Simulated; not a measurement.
With PBEsol (plane waves, PAW), ZnGeP2 in the chalcopyrite structure (I-42d) relaxes to a = 5.425 Å, c = 10.709 Å. Ge has 4 nearest neighbours from 2.33 Å (tetrahedral); Zn has 4 nearest neighbours from 2.34 Å (tetrahedral); P has 4 nearest neighbours from 2.33 Å (tetrahedral). Its formation energy from the elements is -0.21 eV/atom, with no fitted shifts.

The Kohn–Sham gap is 1.07 eV (indirect). The valence maximum lies at Γ and the conduction minimum on the M–S line, 34 % of the way from M (4 equivalent valleys). HSE06 on the same cell gives 1.85 eV. Gap from PBEsol with spin–orbit coupling: 1.06 eV. Electrons at the band edge weigh 0.26, 0.27, 0.96 mₑ (principal values). The hole mass is 0.096, 0.34, 0.34 mₑ (principal values).

An equation-of-state fit gives a bulk modulus of 83.2 GPa. The relaxed-ion elastic constants in GPa are C11 = 131, C12 = 59.0, C13 = 60.1, C33 = 130, C44 = 66.1, C66 = 65.5. The elastic constants imply a Debye temperature near 427 K. Perturbation theory gives ε∞ = 12.3 (xx = yy), 12.5 (zz). Born charges are Ge +2.11, Zn +1.51, P -1.81 e.

Measured, for comparison: gap (eV) 2.05 [pseudodirect; temperature not stated; sources disagree; as given in Sergey N. Rashkeev, Sukit Limpijumnong, Walter R. L. Lambrecht, Physical review. B, Condensed matter (1999), arXiv:cond-mat/9809378] against 1.07 (1.06 with spin–orbit coupling); HSE06 1.85; a (Å) 5.463 [temperature not stated; as given in Sergey N. Rashkeev, Sukit Limpijumnong, Walter R. L. Lambrecht, Physical review. B, Condensed matter (1999), arXiv:cond-mat/9809378] against 5.425; c (Å) 10.740 [temperature not stated; as given in Sergey N. Rashkeev, Sukit Limpijumnong, Walter R. L. Lambrecht, Physical review. B, Condensed matter (1999), arXiv:cond-mat/9809378] against 10.709. The calculation is for a static lattice.

The PBEsol relaxation kept the symmetry of its start. The references are the lowest solids computed at this level, not always the standard phases. Scalar-relativistic: spin–orbit coupling is off unless named, which matters more the heavier the elements.

Potentials: the later of the program's two PAW sets.
